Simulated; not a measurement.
# SiHF₂ (doublet): PBE, BLYP, r2SCAN, B97M-V, PBE0, B3LYP, wB97M-V, B2PLYP over vertical spin and charge gaps, def2-QZVPP, part 2 of 3

Gaussian basis; def2-QZVPP, all electrons in the functionals, frozen cores in the correlation of double hybrids and RPA.

### 14 B97M-V, charge 0, doublet

The input, in.yaml:

```yaml
crystal:
  periodic: [false, false, false]
  atoms:
    - {symbol: Si, position_ang: [-0.130217, -0.507043, 0.000000]}
    - {symbol: F, position_ang: [0.070738, 0.415258, -1.281724]}
    - {symbol: F, position_ang: [0.070738, 0.415259, 1.281724]}
    - {symbol: H, position_ang: [0.961743, -1.525831, 0.000001]}
basis:
  gaussian: {orbitals: "def2-QZVPP.json"}
magnetization: {spin_polarized: true, initial_magnetization: 1}
hamiltonian: {xc: {name: B97M-V}}
```

Run with:

```console
$ dft run in.yaml --threads 1 --pin off --events-out ev --progress --plain --max-ram 2393MiB
```

Log, cut to the lines that bear on the results:

```text
Functional definition: B97M-V
  name "B97M-V"
  cite "Mardirossian & Head-Gordon, J. Chem. Phys. 142, 074111 (2015) doi:10.1063/1.4907719"
  cite "Becke, J. Chem. Phys. 107, 8554 (1997) doi:10.1063/1.475007"
  cite "Vydrov & Van Voorhis, J. Chem. Phys. 133, 244103 (2010) doi:10.1063/1.3521275"
  # Of w^i u^j: cxij and so on, Table III.
[...]
  gx(w, u) = cx00 + cx01*u + cx02*u^2 + (cx10 + cx11*u)*w
[...]
  gos(w, u) = cos00 + cos01*u + cos03*u^3 + cos10*w + cos32*w^3*u^2
[...]
      + integral(e_c_pw_mod_opposite_spin*gos(b97_w_opposite, b97_u_opposite)) + vv10(b, c)
793 factors; their error is unknown
[...]
mean field -13328.75010467 eV, -489.8225317955 hartree, gradient 2.2e-5 eV, S^2 0.751834; 0 other end points of the search recorded, 0 dependent functions left out
reference -13328.75016204 eV, -489.8225339038 hartree; 17, 16 occupied and 197, 198 virtual orbitals, 793 factors
Total energy: -13328.75016204 eV, -489.8225339038 hartree
```

It took 31 s on 1 thread of Arm Neoverse V1, shared host; peak memory 0.36 GiB.

From the report: ⟨S²⟩ of the determinant 0.752 (pure doublet: 0.75).

### 15 B97M-V, charge 0, quartet

in.yaml: that of step 14 with these lines changed.

```diff
@@ -9,3 +9,3 @@
   gaussian: {orbitals: "def2-QZVPP.json"}
-magnetization: {spin_polarized: true, initial_magnetization: 1}
+magnetization: {spin_polarized: true, initial_magnetization: 3}
 hamiltonian: {xc: {name: B97M-V}}
```

Launched as before.

Log, cut to the lines that bear on the results:

```text
Functional definition: B97M-V
  name "B97M-V"
  cite "Mardirossian & Head-Gordon, J. Chem. Phys. 142, 074111 (2015) doi:10.1063/1.4907719"
  cite "Becke, J. Chem. Phys. 107, 8554 (1997) doi:10.1063/1.475007"
  cite "Vydrov & Van Voorhis, J. Chem. Phys. 133, 244103 (2010) doi:10.1063/1.3521275"
  # Of w^i u^j: cxij and so on, Table III.
[...]
  gx(w, u) = cx00 + cx01*u + cx02*u^2 + (cx10 + cx11*u)*w
[...]
  gos(w, u) = cos00 + cos01*u + cos03*u^3 + cos10*w + cos32*w^3*u^2
[...]
      + integral(e_c_pw_mod_opposite_spin*gos(b97_w_opposite, b97_u_opposite)) + vv10(b, c)
793 factors; their error is unknown
[...]
mean field -13319.88167614 eV, -489.4966230579 hartree, gradient 9.7e-6 eV, S^2 3.753564; 9 other end points of the search recorded, 0 dependent functions left out
reference -13319.88174422 eV, -489.4966255598 hartree; 18, 15 occupied and 196, 199 virtual orbitals, 793 factors
Total energy: -13319.88174422 eV, -489.4966255598 hartree
```

Run time: 2.4 min. Hardware: 1 thread of Arm Neoverse V1, shared host; peak memory 0.64 GiB.

From the report: ⟨S²⟩ of the determinant 3.754 (pure quartet: 3.75).

From charge 0, doublet: +8.868 eV.

### 16 B97M-V, charge 1, singlet

in.yaml: that of step 15 with these lines changed.

```diff
@@ -9,3 +9,3 @@
   gaussian: {orbitals: "def2-QZVPP.json"}
-magnetization: {spin_polarized: true, initial_magnetization: 3}
+total_charge: 1
 hamiltonian: {xc: {name: B97M-V}}
```

The command is unchanged.

Log, cut to the lines that bear on the results:

```text
Functional definition: B97M-V
  name "B97M-V"
  cite "Mardirossian & Head-Gordon, J. Chem. Phys. 142, 074111 (2015) doi:10.1063/1.4907719"
  cite "Becke, J. Chem. Phys. 107, 8554 (1997) doi:10.1063/1.475007"
  cite "Vydrov & Van Voorhis, J. Chem. Phys. 133, 244103 (2010) doi:10.1063/1.3521275"
  # Of w^i u^j: cxij and so on, Table III.
[...]
  gx(w, u) = cx00 + cx01*u + cx02*u^2 + (cx10 + cx11*u)*w
[...]
  gos(w, u) = cos00 + cos01*u + cos03*u^3 + cos10*w + cos32*w^3*u^2
[...]
      + integral(e_c_pw_mod_opposite_spin*gos(b97_w_opposite, b97_u_opposite)) + vv10(b, c)
793 factors; their error is unknown
[...]
mean field -13319.17400303 eV, -489.4706165508 hartree, gradient 6.5e-5 eV, S^2 0.000000; 0 other end points of the search recorded, 0 dependent functions left out
reference -13319.17404510 eV, -489.4706180968 hartree; 16, 16 occupied and 198, 198 virtual orbitals, 793 factors
Total energy: -13319.17404510 eV, -489.4706180968 hartree
```

Wall time 16 s (1 thread of Arm Neoverse V1, shared host); peak memory 0.27 GiB.

From charge 0, doublet: +9.576 eV.

### 17 B97M-V, charge 1, triplet

in.yaml: that of step 16 with these lines changed.

```diff
@@ -10,2 +10,3 @@
 total_charge: 1
+magnetization: {spin_polarized: true, initial_magnetization: 2}
 hamiltonian: {xc: {name: B97M-V}}
```

The command is unchanged.

Log, cut to the lines that bear on the results:

```text
Functional definition: B97M-V
  name "B97M-V"
  cite "Mardirossian & Head-Gordon, J. Chem. Phys. 142, 074111 (2015) doi:10.1063/1.4907719"
  cite "Becke, J. Chem. Phys. 107, 8554 (1997) doi:10.1063/1.475007"
  cite "Vydrov & Van Voorhis, J. Chem. Phys. 133, 244103 (2010) doi:10.1063/1.3521275"
  # Of w^i u^j: cxij and so on, Table III.
[...]
  gx(w, u) = cx00 + cx01*u + cx02*u^2 + (cx10 + cx11*u)*w
[...]
  gos(w, u) = cos00 + cos01*u + cos03*u^3 + cos10*w + cos32*w^3*u^2
[...]
      + integral(e_c_pw_mod_opposite_spin*gos(b97_w_opposite, b97_u_opposite)) + vv10(b, c)
793 factors; their error is unknown
[...]
mean field -13314.94082962 eV, -489.3150502976 hartree, gradient 3.4e-5 eV, S^2 2.005565; 6 other end points of the search recorded, 0 dependent functions left out
reference -13314.94087941 eV, -489.3150521271 hartree; 17, 15 occupied and 197, 199 virtual orbitals, 793 factors
Total energy: -13314.94087941 eV, -489.3150521271 hartree
```

Run time: 96 s. Hardware: 1 thread of Arm Neoverse V1, shared host; peak memory 0.6 GiB.

From the report: ⟨S²⟩ of the determinant 2.006 (pure triplet: 2.00).

From charge 0, doublet: +13.809 eV.

### 18 PBE0, charge 0, doublet

in.yaml: that of step 17 with these lines changed.

```diff
@@ -9,4 +9,4 @@
   gaussian: {orbitals: "def2-QZVPP.json"}
-total_charge: 1
-magnetization: {spin_polarized: true, initial_magnetization: 2}
-hamiltonian: {xc: {name: B97M-V}}
+magnetization: {spin_polarized: true, initial_magnetization: 1}
+hamiltonian: {xc: {name: PBE0}}
+output: {orbitals: {seedname: orbitals}}
```

The command is unchanged.

Log, cut to the lines that bear on the results:

```text
Functional definition: PBE0
  name "PBE0"
  cite "Adamo & Barone, J. Chem. Phys. 110, 6158 (1999) doi:10.1063/1.478522"
  cite "Perdew, Burke & Ernzerhof, Phys. Rev. Lett. 77, 3865 (1996) doi:10.1103/PhysRevLett.77.3865"
  parent pbe
[...]
813 factors; their error is unknown
[...]
mean field -13324.32567113 eV, -489.6599368617 hartree, gradient 3.4e-5 eV, S^2 0.752210; 0 other end points of the search recorded, 0 dependent functions left out
reference -13324.32569990 eV, -489.6599379189 hartree; 17, 16 occupied and 197, 198 virtual orbitals, 813 factors
Total energy: -13324.32569990 eV, -489.6599379189 hartree
```

It took 8.5 s on 1 thread of Arm Neoverse V1, shared host; peak memory 0.41 GiB.

From the report: ⟨S²⟩ of the determinant 0.752 (pure doublet: 0.75).

### 19 PBE0, charge 0, quartet

in.yaml: that of step 18 with these lines changed.

```diff
@@ -9,3 +9,3 @@
   gaussian: {orbitals: "def2-QZVPP.json"}
-magnetization: {spin_polarized: true, initial_magnetization: 1}
+magnetization: {spin_polarized: true, initial_magnetization: 3}
 hamiltonian: {xc: {name: PBE0}}
```

Same command.

Log, cut to the lines that bear on the results:

```text
Functional definition: PBE0
  name "PBE0"
  cite "Adamo & Barone, J. Chem. Phys. 110, 6158 (1999) doi:10.1063/1.478522"
  cite "Perdew, Burke & Ernzerhof, Phys. Rev. Lett. 77, 3865 (1996) doi:10.1103/PhysRevLett.77.3865"
  parent pbe
[...]
813 factors; their error is unknown
[...]
mean field -13315.62866886 eV, -489.3403279233 hartree, gradient 6.4e-6 eV, S^2 3.754244; 1 other end points of the search recorded, 0 dependent functions left out
reference -13315.62870712 eV, -489.3403293293 hartree; 18, 15 occupied and 196, 199 virtual orbitals, 813 factors
Total energy: -13315.62870712 eV, -489.3403293293 hartree
```

Run time: 11 s. Hardware: 1 thread of Arm Neoverse V1, shared host; peak memory 0.42 GiB.

From the report: ⟨S²⟩ of the determinant 3.754 (pure quartet: 3.75).

From charge 0, doublet: +8.697 eV.

### 20 PBE0, charge 1, singlet

in.yaml: that of step 19 with these lines changed.

```diff
@@ -9,3 +9,3 @@
   gaussian: {orbitals: "def2-QZVPP.json"}
-magnetization: {spin_polarized: true, initial_magnetization: 3}
+total_charge: 1
 hamiltonian: {xc: {name: PBE0}}
```

The command is unchanged.

Log, cut to the lines that bear on the results:

```text
Functional definition: PBE0
  name "PBE0"
  cite "Adamo & Barone, J. Chem. Phys. 110, 6158 (1999) doi:10.1063/1.478522"
  cite "Perdew, Burke & Ernzerhof, Phys. Rev. Lett. 77, 3865 (1996) doi:10.1103/PhysRevLett.77.3865"
  parent pbe
[...]
813 factors; their error is unknown
[...]
mean field -13314.60904157 eV, -489.3028573117 hartree, gradient 3.3e-5 eV, S^2 0.000000; 0 other end points of the search recorded, 0 dependent functions left out
reference -13314.60906371 eV, -489.3028581253 hartree; 16, 16 occupied and 198, 198 virtual orbitals, 813 factors
Total energy: -13314.60906371 eV, -489.3028581253 hartree
```

It took 4.5 s on 1 thread of Arm Neoverse V1, shared host; peak memory 0.36 GiB.

From charge 0, doublet: +9.717 eV.

### 21 PBE0, charge 1, triplet

in.yaml: that of step 20 with these lines changed.

```diff
@@ -10,2 +10,3 @@
 total_charge: 1
+magnetization: {spin_polarized: true, initial_magnetization: 2}
 hamiltonian: {xc: {name: PBE0}}
```

The command is unchanged.

Log, cut to the lines that bear on the results:

```text
Functional definition: PBE0
  name "PBE0"
  cite "Adamo & Barone, J. Chem. Phys. 110, 6158 (1999) doi:10.1063/1.478522"
  cite "Perdew, Burke & Ernzerhof, Phys. Rev. Lett. 77, 3865 (1996) doi:10.1103/PhysRevLett.77.3865"
  parent pbe
[...]
813 factors; their error is unknown
[...]
mean field -13310.49754120 eV, -489.1517624599 hartree, gradient 4.0e-5 eV, S^2 2.008457; 2 other end points of the search recorded, 0 dependent functions left out
reference -13310.49756693 eV, -489.1517634055 hartree; 17, 15 occupied and 197, 199 virtual orbitals, 813 factors
Total energy: -13310.49756693 eV, -489.1517634055 hartree
```

It took 13 s on 1 thread of Arm Neoverse V1, shared host; peak memory 0.42 GiB.

From the report: ⟨S²⟩ of the determinant 2.008 (pure triplet: 2.00).

From charge 0, doublet: +13.828 eV.

### 22 B3LYP, charge 0, doublet

in.yaml: that of step 21 with these lines changed.

```diff
@@ -9,5 +9,3 @@
   gaussian: {orbitals: "def2-QZVPP.json"}
-total_charge: 1
-magnetization: {spin_polarized: true, initial_magnetization: 2}
-hamiltonian: {xc: {name: PBE0}}
-output: {orbitals: {seedname: orbitals}}
+magnetization: {spin_polarized: true, initial_magnetization: 1}
+hamiltonian: {xc: {name: B3LYP}}
```

The command is unchanged.

Log, cut to the lines that bear on the results:

```text
Functional definition: B3LYP
  name "B3LYP"
  cite "Stephens, Devlin, Chabalowski & Frisch, J. Phys. Chem. 98, 11623 (1994) doi:10.1021/j100096a001"
  cite "Becke, Phys. Rev. A 38, 3098 (1988) doi:10.1103/PhysRevA.38.3098"
  cite "Lee, Yang & Parr, Phys. Rev. B 37, 785 (1988) doi:10.1103/PhysRevB.37.785"
  cite "Vosko, Wilk & Nusair, Can. J. Phys. 58, 1200 (1980) doi:10.1139/p80-159"
[...]
808 factors; their error is unknown
[...]
mean field -13333.52235503 eV, -489.9979087614 hartree, gradient 1.2e-5 eV, S^2 0.751982; 0 other end points of the search recorded, 0 dependent functions left out
reference -13333.52256058 eV, -489.9979163152 hartree; 17, 16 occupied and 197, 198 virtual orbitals, 808 factors
Total energy: -13333.52256058 eV, -489.9979163152 hartree
```

Run time: 9.5 s. Hardware: 1 thread of Arm Neoverse V1, shared host; peak memory 0.41 GiB.

From the report: ⟨S²⟩ of the determinant 0.752 (pure doublet: 0.75).

### 23 B3LYP, charge 0, quartet

in.yaml: that of step 22 with these lines changed.

```diff
@@ -9,3 +9,3 @@
   gaussian: {orbitals: "def2-QZVPP.json"}
-magnetization: {spin_polarized: true, initial_magnetization: 1}
+magnetization: {spin_polarized: true, initial_magnetization: 3}
 hamiltonian: {xc: {name: B3LYP}}
```

Same command.

Log, cut to the lines that bear on the results:

```text
Functional definition: B3LYP
  name "B3LYP"
  cite "Stephens, Devlin, Chabalowski & Frisch, J. Phys. Chem. 98, 11623 (1994) doi:10.1021/j100096a001"
  cite "Becke, Phys. Rev. A 38, 3098 (1988) doi:10.1103/PhysRevA.38.3098"
  cite "Lee, Yang & Parr, Phys. Rev. B 37, 785 (1988) doi:10.1103/PhysRevB.37.785"
  cite "Vosko, Wilk & Nusair, Can. J. Phys. 58, 1200 (1980) doi:10.1139/p80-159"
[...]
808 factors; their error is unknown
[...]
mean field -13324.62405157 eV, -489.6709021407 hartree, gradient 1.9e-5 eV, S^2 3.754320; 6 other end points of the search recorded, 0 dependent functions left out
reference -13324.62428454 eV, -489.6709107022 hartree; 18, 15 occupied and 196, 199 virtual orbitals, 808 factors
Total energy: -13324.62428454 eV, -489.6709107022 hartree
```

Wall time 23 s (1 thread of Arm Neoverse V1, shared host); peak memory 0.46 GiB.

From the report: ⟨S²⟩ of the determinant 3.754 (pure quartet: 3.75).

From charge 0, doublet: +8.898 eV.

### 24 B3LYP, charge 1, singlet

in.yaml: that of step 23 with these lines changed.

```diff
@@ -9,3 +9,3 @@
   gaussian: {orbitals: "def2-QZVPP.json"}
-magnetization: {spin_polarized: true, initial_magnetization: 3}
+total_charge: 1
 hamiltonian: {xc: {name: B3LYP}}
```

Same command.

Log, cut to the lines that bear on the results:

```text
Functional definition: B3LYP
  name "B3LYP"
  cite "Stephens, Devlin, Chabalowski & Frisch, J. Phys. Chem. 98, 11623 (1994) doi:10.1021/j100096a001"
  cite "Becke, Phys. Rev. A 38, 3098 (1988) doi:10.1103/PhysRevA.38.3098"
  cite "Lee, Yang & Parr, Phys. Rev. B 37, 785 (1988) doi:10.1103/PhysRevB.37.785"
  cite "Vosko, Wilk & Nusair, Can. J. Phys. 58, 1200 (1980) doi:10.1139/p80-159"
[...]
808 factors; their error is unknown
[...]
mean field -13323.81796903 eV, -489.6412791538 hartree, gradient 5.4e-5 eV, S^2 0.000000; 0 other end points of the search recorded, 0 dependent functions left out
reference -13323.81815507 eV, -489.6412859905 hartree; 16, 16 occupied and 198, 198 virtual orbitals, 808 factors
Total energy: -13323.81815507 eV, -489.6412859905 hartree
```

It took 4.7 s on 1 thread of Arm Neoverse V1, shared host; peak memory 0.36 GiB.

From charge 0, doublet: +9.704 eV.

### 25 B3LYP, charge 1, triplet

in.yaml: that of step 24 with these lines changed.

```diff
@@ -10,2 +10,3 @@
 total_charge: 1
+magnetization: {spin_polarized: true, initial_magnetization: 2}
 hamiltonian: {xc: {name: B3LYP}}
```

Same command.

Log, cut to the lines that bear on the results:

```text
Functional definition: B3LYP
  name "B3LYP"
  cite "Stephens, Devlin, Chabalowski & Frisch, J. Phys. Chem. 98, 11623 (1994) doi:10.1021/j100096a001"
  cite "Becke, Phys. Rev. A 38, 3098 (1988) doi:10.1103/PhysRevA.38.3098"
  cite "Lee, Yang & Parr, Phys. Rev. B 37, 785 (1988) doi:10.1103/PhysRevB.37.785"
  cite "Vosko, Wilk & Nusair, Can. J. Phys. 58, 1200 (1980) doi:10.1139/p80-159"
[...]
808 factors; their error is unknown
[...]
mean field -13319.64432246 eV, -489.4879004714 hartree, gradient 1.8e-5 eV, S^2 2.007543; 2 other end points of the search recorded, 0 dependent functions left out
reference -13319.64451587 eV, -489.4879075791 hartree; 17, 15 occupied and 197, 199 virtual orbitals, 808 factors
Total energy: -13319.64451587 eV, -489.4879075791 hartree
```

Run time: 13 s. Hardware: 1 thread of Arm Neoverse V1, shared host; peak memory 0.42 GiB.

From the report: ⟨S²⟩ of the determinant 2.008 (pure triplet: 2.00).

From charge 0, doublet: +13.878 eV.

(Continued in part 3 of 3.)
